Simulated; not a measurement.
**NO (doublet): one geometry, many settings at distance N1–O2 = 1.387 Å**

Aim: run NO (doublet) at one geometry under a spread of methods and options, and see what each costs and gives.

Method: the settings change from run to run; program: unnamed code, Gaussian basis.

38 further runs of the same task are left out: 7 for a known fault of the program, 20 that didn't finish, 11 set aside as unsound or not needed.

## 1. The geometry

The geometry derives from a PBE0/def2-TZVP stationary point (not a proven minimum). One bond is set to the value named and the two fragments are kept rigid.

2 atoms, charge 0, spin multiplicity 2.

Atoms are counted from 1 here; the program's logs count them from 0.

Bond lengths: N1–O2 1.387 Å.

## 2. MP2 on ROHF/STO-3G

The input, in.yaml:

```yaml
crystal:
  periodic: [false, false, false]
  atoms:
    - {symbol: N, position_ang: [0.000000, 0.000000, 0.000000]}
    - {symbol: O, position_ang: [0.000000, 0.000000, 1.387000]}
basis:
  gaussian: {orbitals: STO-3G}
magnetization: {spin_polarized: false, initial_magnetization: 1}
correlation: {method: mp2, electrons: outside_noble_gas}
scf: {lower_state_search: off}
output: {forces: true}
```

Run with:

```sh
> dft run in.yaml --threads 1 --pin off --events-out ev --progress --plain --max-ram 2393MiB
```

What it wrote:

```text
Functional definition: HF
  name "HF"
  cite "Fock, Z. Phys. 61, 126 (1930) doi:10.1007/BF01340294"
  parent pbe
  exchange = exact_x
  correlation = 0
these checks for a lower state are left out or cut short: starts, cluster_reference, orbital_swaps, neighbouring_geometries, increment
136 factors; integrals over basis functions are off by at most 5.3e-6 eV
mean field evaluation 1: about -3467.3330 eV, gradient 1.8e1 eV
mean field evaluation 2: about -3467.3751 eV, gradient 1.8e1 eV
mean field evaluation 4: about -3468.2771 eV, gradient 1.8e0 eV
mean field evaluation 8: about -3467.6009 eV, gradient 1.1e1 eV
mean field evaluation 16: about -3468.4522 eV, gradient 6.1e-7 eV
mean field -3468.45222742 eV, -127.4632683563 hartree, gradient 6.5e-7 eV, S^2 0.750000; 0 other end points of the search recorded, 0 dependent functions left out
2 core orbitals not correlated: weight in the atoms' cores, before any rotation towards them, 1.000 or more for the frozen orbitals, at most 0.000 for the correlated occupied ones
reference -3468.45222742 eV, -127.4632683563 hartree; 6, 5 occupied and 2, 3 virtual orbitals, 136 factors
second order -4.83997825 eV of doubles, -0.01673000 eV of singles
the calculation of the forces begins
Total energy: -3473.30893567 eV, -127.6417490923 hartree
Atom 0 at     0.000000     0.000000     0.000000 Å, force    -0.000000     0.000000     7.982287 eV/Å
Atom 1 at     0.000000     0.000000     1.387000 Å, force     0.000000    -0.000000    -7.982287 eV/Å
Dipole moment:     0.000000     0.000000     0.066715 e Å
Checks for a lower state left out: starts, cluster_reference, orbital_swaps, neighbouring_geometries, increment
```

It took 0.06 s on 1 thread of Arm Neoverse V2, shared host.

## 3. BCCD on UHF/6-31G

The input, in.yaml:

```yaml
crystal:
  periodic: [false, false, false]
  atoms:
    - {symbol: N, position_ang: [0.000000, 0.000000, 0.000000]}
    - {symbol: O, position_ang: [0.000000, 0.000000, 1.387000]}
basis:
  gaussian: {orbitals: 6-31G, fitting: {mean_field: def2-universal-jkfit}}
magnetization: {spin_polarized: true, initial_magnetization: 1}
correlation: {method: bccd, electrons: outside_noble_gas}
accuracy: high
output: {forces: true}
```

The command is unchanged.

What it wrote:

```text
Functional definition: HF
  name "HF"
  cite "Fock, Z. Phys. 61, 126 (1930) doi:10.1007/BF01340294"
  parent pbe
  exchange = exact_x
  correlation = 0
154 factors; integrals over basis functions are off by at most 3.8e-3 eV
mean field evaluation 1: about -3511.3274 eV, gradient 1.8e1 eV
mean field evaluation 2: about -3510.2480 eV, gradient 2.6e1 eV
mean field evaluation 4: about -3512.8347 eV, gradient 9.8e-1 eV
mean field evaluation 8: about -3512.8982 eV, gradient 4.3e-1 eV
mean field evaluation 16: about -3514.4334 eV, gradient 7.1e-4 eV
mean field evaluation 32: about -3512.8691 eV, gradient 5.3e-1 eV
mean field evaluation 64: about -3514.4334 eV, gradient 8.8e-9 eV
mean field evaluation 96: about -3511.5361 eV, gradient 2.9e0 eV
mean field evaluation 128: about -3506.1358 eV, gradient 1.4e1 eV
mean field evaluation 160: about -3513.6197 eV, gradient 9.0e-1 eV
mean field evaluation 192: about -3512.3922 eV, gradient 2.4e0 eV
mean field evaluation 224: about -3512.6394 eV, gradient 2.6e0 eV
mean field evaluation 256: about -3510.2443 eV, gradient 2.6e1 eV
mean field evaluation 288: about -3511.8546 eV, gradient 4.5e-2 eV
mean field evaluation 320: about -3509.7768 eV, gradient 7.0e-3 eV
mean field evaluation 352: about -3503.9645 eV, gradient 1.2e1 eV
mean field evaluation 384: about -3513.8284 eV, gradient 3.0e0 eV
mean field evaluation 416: about -3509.7768 eV, gradient 6.4e-3 eV
mean field evaluation 448: about -3513.9692 eV, gradient 4.6e0 eV
mean field evaluation 480: about -3512.6924 eV, gradient 4.0e-1 eV
mean field -3514.43342061 eV, -129.1530460389 hartree, gradient 5.3e-8 eV, S^2 1.541479; 9 other end points of the search recorded, 0 dependent functions left out
determinant -3514.43342061 eV, -129.1530460389 hartree, with singles and doubles -3520.21964041 eV, -129.3656856944 hartree
determinant -3513.64593800 eV, -129.1241065868 hartree, with singles and doubles -3520.12535285 eV, -129.3622206904 hartree
determinant -3511.85472706 eV, -129.0582807988 hartree, with singles and doubles -3516.52213558 eV, -129.2298048981 hartree
determinant -3514.43342061 eV, -129.1530460389 hartree, with singles and doubles -3520.34427492 eV, -129.3702659281 hartree
determinant -3513.64593800 eV, -129.1241065868 hartree, with singles and doubles -3520.29801875 eV, -129.3685660452 hartree
2 core orbitals not correlated: weight in the atoms' cores, before any rotation towards them, 1.000 or more for the frozen orbitals, at most 0.000 for the correlated occupied ones
reference -3514.43342061 eV, -129.1530460389 hartree; 6, 5 occupied and 10, 11 virtual orbitals, 154 factors
second order -4.35299735 eV of doubles, -0.00000000 eV of singles
cycle   1  -5.46687511 eV  change    4.4e-1 eV  update   1.7e-1
cycle   2  -5.89835439 eV  change   -4.3e-1 eV  update   6.3e-2
cycle   3  -5.84830467 eV  change    5.0e-2 eV  update   3.2e-2
cycle   4  -5.74687555 eV  change    1.0e-1 eV  update   2.0e-2
cycle   5  -5.70239967 eV  change    4.4e-2 eV  update   1.3e-2
cycle   6  -5.68144501 eV  change    2.1e-2 eV  update   8.9e-3
cycle   7  -5.66765457 eV  change    1.4e-2 eV  update   6.0e-3
cycle   8  -5.65778740 eV  change    9.9e-3 eV  update   3.7e-3
cycle   9  -5.65615465 eV  change    1.6e-3 eV  update   1.8e-3
cycle  10  -5.65503213 eV  change    1.1e-3 eV  update   1.1e-3
cycle  11  -5.65609055 eV  change   -1.1e-3 eV  update   7.8e-4
cycle  12  -5.65476973 eV  change    1.3e-3 eV  update   5.1e-4
cycle  13  -5.65512209 eV  change   -3.5e-4 eV  update   2.7e-4
cycle  14  -5.65526165 eV  change   -1.4e-4 eV  update   1.5e-4
cycle  15  -5.65538639 eV  change   -1.2e-4 eV  update   7.3e-5
cycle  16  -5.65551440 eV  change   -1.3e-4 eV  update   4.2e-5
cycle  17  -5.65551848 eV  change   -4.1e-6 eV  update   2.2e-5
cycle  18  -5.65556451 eV  change   -4.6e-5 eV  update   1.2e-5
cycle  19  -5.65558551 eV  change   -2.1e-5 eV  update   5.8e-6
cycle  20  -5.65558821 eV  change   -2.7e-6 eV  update   2.5e-6
cycle  21  -5.65559008 eV  change   -1.9e-6 eV  update   1.1e-6
cycle  22  -5.65558731 eV  change    2.8e-6 eV  update   6.7e-7
cycle  23  -5.65558730 eV  change    9.7e-9 eV  update   4.2e-7
cycle  24  -5.65558710 eV  change    2.0e-7 eV  update   2.2e-7
cycle  25  -5.65558781 eV  change   -7.1e-7 eV  update   1.4e-7
cycle  26  -5.65558703 eV  change    7.9e-7 eV  update   1.1e-7
cycle  27  -5.65558727 eV  change   -2.5e-7 eV  update   8.1e-8
cycle  28  -5.65558729 eV  change   -1.7e-8 eV  update   5.9e-8
cycle  29  -5.65558732 eV  change   -2.8e-8 eV  update   3.6e-8
cycle  30  -5.65558739 eV  change   -7.0e-8 eV  update   2.0e-8
cycle  31  -5.65558738 eV  change    1.3e-8 eV  update   1.3e-8
cycle  32  -5.65558739 eV  change   -1.7e-8 eV  update   1.0e-8
cycle  33  -5.65558741 eV  change   -1.3e-8 eV  update   6.7e-9
cycle  34  -5.65558742 eV  change   -1.8e-8 eV  update   3.5e-9
cycle  35  -5.65558743 eV  change   -3.6e-9 eV  update   1.6e-9
cycle  36  -5.65558743 eV  change   4.1e-10 eV  update  7.9e-10
cycle  37  -5.65558743 eV  change  -4.0e-10 eV  update  3.1e-10
WARN: the results are in doubt because among natural orbitals full CI differs from the method by -0.358 eV
the calculation of the forces begins
Total energy: -3520.08900804 eV, -129.3608850433 hartree
Atom 0 at     0.000000     0.000000     0.000000 Å, force     0.000000    -0.000000     8.135730 eV/Å
Atom 1 at     0.000000     0.000000     1.387000 Å, force    -0.000000     0.000000    -8.135730 eV/Å
Dipole moment:     0.000000     0.000000    -0.079276 e Å
In doubt: among natural orbitals full CI differs from the method by -0.358 eV
```

It took 1.2 s on 1 thread of Arm Neoverse V2, shared host.

From the report: ⟨S²⟩ of the determinant 1.541 (pure doublet: 0.75); correlation -5.6556 eV; largest double amplitude 0.19. The determinant is far from a pure spin state, so its energy mixes those of several spin states (harmless only where they are near-degenerate, as at dissociation). The program marks this result as in doubt; its last lines say why.

## 4. CCSDT(Q)/B on UHF/6-31G

The input, in.yaml:

```yaml
crystal:
  periodic: [false, false, false]
  atoms:
    - {symbol: N, position_ang: [0.000000, 0.000000, 0.000000]}
    - {symbol: O, position_ang: [0.000000, 0.000000, 1.387000]}
basis:
  gaussian: {orbitals: 6-31G}
magnetization: {spin_polarized: true, initial_magnetization: 1}
correlation: {method: ccsdt_q_b, electrons: outside_noble_gas}
scf: {lower_state_search: off}
```

Same command.

What it wrote:

```text
Functional definition: HF
  name "HF"
  cite "Fock, Z. Phys. 61, 126 (1930) doi:10.1007/BF01340294"
  parent pbe
  exchange = exact_x
  correlation = 0
these checks for a lower state are left out or cut short: stability, starts, cluster_reference, orbital_swaps, neighbouring_geometries, increment
338 factors; integrals over basis functions are off by at most 3.6e-8 eV
mean field evaluation 1: about -3511.3218 eV, gradient 1.8e1 eV
mean field evaluation 2: about -3511.3306 eV, gradient 1.8e1 eV
mean field evaluation 4: about -3512.7899 eV, gradient 2.1e0 eV
mean field evaluation 8: about -3512.8891 eV, gradient 4.2e-1 eV
mean field evaluation 16: about -3514.4356 eV, gradient 9.3e-2 eV
mean field -3514.43463248 eV, -129.1530905744 hartree, gradient 2.2e-6 eV, S^2 1.541475; 0 other end points of the search recorded, 0 dependent functions left out
2 core orbitals not correlated: weight in the atoms' cores, before any rotation towards them, 1.000 or more for the frozen orbitals, at most 0.000 for the correlated occupied ones
reference -3514.43463248 eV, -129.1530905744 hartree; 6, 5 occupied and 10, 11 virtual orbitals, 338 factors
second order -4.35308029 eV of doubles, -0.00000000 eV of singles
cycle   1  -4.49424961 eV  change   -1.4e-1 eV  update   1.2e-1
cycle   2  -4.94746659 eV  change   -4.5e-1 eV  update   6.3e-2
cycle   3  -5.46112495 eV  change   -5.1e-1 eV  update   6.1e-2
cycle   4  -5.68421448 eV  change   -2.2e-1 eV  update   4.2e-2
cycle   5  -5.96811171 eV  change   -2.8e-1 eV  update   3.1e-2
cycle   6  -6.10617617 eV  change   -1.4e-1 eV  update   1.6e-2
cycle   7  -6.15439469 eV  change   -4.8e-2 eV  update   9.2e-3
cycle   8  -6.18521766 eV  change   -3.1e-2 eV  update   6.5e-3
cycle   9  -6.19380664 eV  change   -8.6e-3 eV  update   4.6e-3
cycle  10  -6.19726230 eV  change   -3.5e-3 eV  update   3.1e-3
cycle  11  -6.20247068 eV  change   -5.2e-3 eV  update   1.8e-3
cycle  12  -6.20067575 eV  change    1.8e-3 eV  update   1.1e-3
cycle  13  -6.20285258 eV  change   -2.2e-3 eV  update   6.8e-4
cycle  14  -6.20313273 eV  change   -2.8e-4 eV  update   3.9e-4
cycle  15  -6.20324223 eV  change   -1.1e-4 eV  update   2.2e-4
cycle  16  -6.20281038 eV  change    4.3e-4 eV  update   1.4e-4
cycle  17  -6.20254844 eV  change    2.6e-4 eV  update   6.5e-5
cycle  18  -6.20246043 eV  change    8.8e-5 eV  update   3.0e-5
cycle  19  -6.20249907 eV  change   -3.9e-5 eV  update   1.7e-5
cycle  20  -6.20252937 eV  change   -3.0e-5 eV  update   9.6e-6
cycle  21  -6.20255474 eV  change   -2.5e-5 eV  update   5.0e-6
cycle  22  -6.20255304 eV  change    1.7e-6 eV  update   2.5e-6
cycle  23  -6.20254270 eV  change    1.0e-5 eV  update   1.6e-6
cycle  24  -6.20253776 eV  change    4.9e-6 eV  update   8.1e-7
cycle  25  -6.20253545 eV  change    2.3e-6 eV  update   4.6e-7
cycle  26  -6.20253415 eV  change    1.3e-6 eV  update   3.0e-7
perturbative correction -0.08844590 eV, -0.0032503267 hartree
Total energy: -3520.72561253 eV, -129.3842798268 hartree
Checks for a lower state left out: stability, starts, cluster_reference, orbital_swaps, neighbouring_geometries, increment
```

Wall time 3.3 s (1 thread of Arm Neoverse V2, shared host).

From the report: ⟨S²⟩ of the determinant 1.541 (pure doublet: 0.75); correlation -6.2910 eV; T1 0.122; largest double amplitude 0.30. The determinant is far from a pure spin state, so its energy mixes those of several spin states (harmless only where they are near-degenerate, as at dissociation).

## 5. CASSCF(5,5)/6-31G

The input, in.yaml:

```yaml
crystal:
  periodic: [false, false, false]
  atoms:
    - {symbol: N, position_ang: [0.000000, 0.000000, 0.000000]}
    - {symbol: O, position_ang: [0.000000, 0.000000, 1.387000]}
basis:
  gaussian: {orbitals: 6-31G}
magnetization: {spin_polarized: false, initial_magnetization: 1}
correlation: {active_space: {window: {electrons: 5, orbitals: 5}}}
output: {forces: true}
```

The command is unchanged.

What it wrote:

```text
Functional definition: HF
  name "HF"
  cite "Fock, Z. Phys. 61, 126 (1930) doi:10.1007/BF01340294"
  parent pbe
  exchange = exact_x
  correlation = 0
210 factors; integrals over basis functions are off by at most 9.2e-5 eV
mean field evaluation 1: about -3511.1236 eV, gradient 2.5e1 eV
mean field evaluation 2: about -3511.1318 eV, gradient 2.5e1 eV
mean field evaluation 4: about -3512.6446 eV, gradient 2.8e0 eV
mean field evaluation 8: about -3512.8106 eV, gradient 4.5e-1 eV
mean field evaluation 16: about -3512.8179 eV, gradient 2.1e-5 eV
mean field evaluation 32: about -3509.6287 eV, gradient 5.2e-1 eV
mean field evaluation 64: about -3509.6299 eV, gradient 1.7e-6 eV
mean field -3512.81786318 eV, -129.0936753982 hartree, gradient 1.8e-6 eV, S^2 0.750000; 5 other end points of the search recorded, 0 dependent functions left out
reference -3512.81786318 eV, -129.0936753982 hartree; 8, 7 occupied and 10, 11 virtual orbitals, 210 factors
state -3516.68711397 eV, -129.2358677423 hartree
the calculation of the forces begins
Total energy: -3516.68711397 eV, -129.2358677423 hartree
Atom 0 at     0.000000     0.000000     0.000000 Å, force     0.000000    -0.000000     5.440130 eV/Å
Atom 1 at     0.000000     0.000000     1.387000 Å, force    -0.000000     0.000000    -5.440130 eV/Å
Dipole moment:    -0.000000    -0.000000    -0.126461 e Å
```

Wall time 0.3 s (1 thread of Arm Neoverse V2, shared host).

From the report: 100 determinants; active occupations 1.94, 1.81, 1.00, 0.19, 0.06.

## 6. HF/6-31G

Changes to in.yaml since step 5:

```diff
@@ -8,3 +8,3 @@
 magnetization: {spin_polarized: false, initial_magnetization: 1}
-correlation: {active_space: {window: {electrons: 5, orbitals: 5}}}
-output: {forces: true}
+hamiltonian: {xc: hf}
+output: {forces: true, orbitals: {seedname: orbitals}}
```

The command is unchanged.

What it wrote:

```text
Functional definition: HF
  name "HF"
  cite "Fock, Z. Phys. 61, 126 (1930) doi:10.1007/BF01340294"
  parent pbe
  exchange = exact_x
  correlation = 0
210 factors; integrals over basis functions are off by at most 9.2e-5 eV
mean field evaluation 1: about -3511.1236 eV, gradient 2.5e1 eV
mean field evaluation 2: about -3511.1318 eV, gradient 2.5e1 eV
mean field evaluation 4: about -3512.6446 eV, gradient 2.8e0 eV
mean field evaluation 8: about -3512.8106 eV, gradient 4.5e-1 eV
mean field evaluation 16: about -3512.8179 eV, gradient 2.1e-5 eV
mean field evaluation 32: about -3509.5349 eV, gradient 3.6e0 eV
mean field -3512.81786318 eV, -129.0936753982 hartree, gradient 2.1e-5 eV, S^2 0.750000; 1 other end points of the search recorded, 0 dependent functions left out
the calculation of the forces begins
reference -3512.81786318 eV, -129.0936753982 hartree; 8, 7 occupied and 10, 11 virtual orbitals, 210 factors
Total energy: -3512.81786318 eV, -129.0936753982 hartree
Atom 0 at     0.000000     0.000000     0.000000 Å, force     0.000000    -0.000000    12.248084 eV/Å
Atom 1 at     0.000000     0.000000     1.387000 Å, force     0.000000     0.000000   -12.248084 eV/Å
Dipole moment:    -0.000000    -0.000000    -0.270527 e Å
```

It took 0.09 s on 1 thread of Arm Neoverse V2, shared host.

## 7. CISD/def2-SVP

The input, in.yaml:

```yaml
crystal:
  periodic: [false, false, false]
  atoms:
    - {symbol: N, position_ang: [0.000000, 0.000000, 0.000000]}
    - {symbol: O, position_ang: [0.000000, 0.000000, 1.387000]}
basis:
  gaussian: {orbitals: def2-SVP}
magnetization: {spin_polarized: false, initial_magnetization: 1}
correlation: {active_space: {ras: {orbitals: [5, 1, 20], electrons: 11, max_holes: 2, max_particles: 2}, fixed_orbitals: true}}
accuracy: high
```

Launched as before.

What it wrote:

```text
Functional definition: HF
  name "HF"
  cite "Fock, Z. Phys. 61, 126 (1930) doi:10.1007/BF01340294"
  parent pbe
  exchange = exact_x
  correlation = 0
524 factors; integrals over basis functions are off by at most 3.5e-9 eV
mean field evaluation 1: about -3509.2347 eV, gradient 2.7e1 eV
mean field evaluation 2: about -3509.2381 eV, gradient 2.7e1 eV
mean field evaluation 4: about -3510.8278 eV, gradient 4.4e0 eV
mean field evaluation 8: about -3511.0031 eV, gradient 4.2e-1 eV
mean field evaluation 16: about -3511.0096 eV, gradient 6.7e-7 eV
mean field evaluation 32: about -3507.7013 eV, gradient 4.6e-1 eV
mean field -3511.00961281 eV, -129.0272234230 hartree, gradient 2.4e-8 eV, S^2 0.750000; 5 other end points of the search recorded, 0 dependent functions left out
reference -3511.00961281 eV, -129.0272234230 hartree; 8, 7 occupied and 20, 21 virtual orbitals, 524 factors
state -3520.25488266 eV, -129.3669808232 hartree
Total energy: -3520.25488266 eV, -129.3669808232 hartree
```

Wall time 1.2 s (1 thread of Arm Neoverse V2, shared host).

From the report: 7,006 determinants.

## 8. The runs in one table

Where basis and cores are those of an earlier FCI/6-31G run (-3520.7116 eV), and the state is the same kind, the miss against it is given. † marks a result that the program doubts.

```tsv
level	correlated	functions	energy (eV)	from FCI (meV)	time
MP2 on ROHF/STO-3G	outside noble gas	10	-3473.3089		0.06 s
BCCD on UHF/6-31G †	outside noble gas	18	-3520.0890	622.6	1.2 s
CCSDT(Q)/B on UHF/6-31G	outside noble gas	18	-3520.7256	-14.0	3.3 s
CASSCF(5,5)/6-31G		18	-3516.6871	4024.5	0.3 s
HF/6-31G		18	-3512.8179	7893.7	0.09 s
CISD/def2-SVP	outside noble gas	28	-3520.2549		1.2 s
```

## 9. Summary of results

```
quantity                           value
    runs                               6
quickest      MP2 on ROHF/STO-3G, 0.06 s
 slowest  CCSDT(Q)/B on UHF/6-31G, 3.3 s
```

**Reading.** Total energies in different bases, with other cores or another treatment of relativity can't be set against each other. CCSDT(Q)/B on UHF/6-31G took 55 times as long as MP2 on ROHF/STO-3G; the jobs differ in more than the method. Among the correlated runs with a miss given, it spans -14 to +623 meV. Hartree-Fock, CASSCF and CASCI lack dynamic correlation by design.
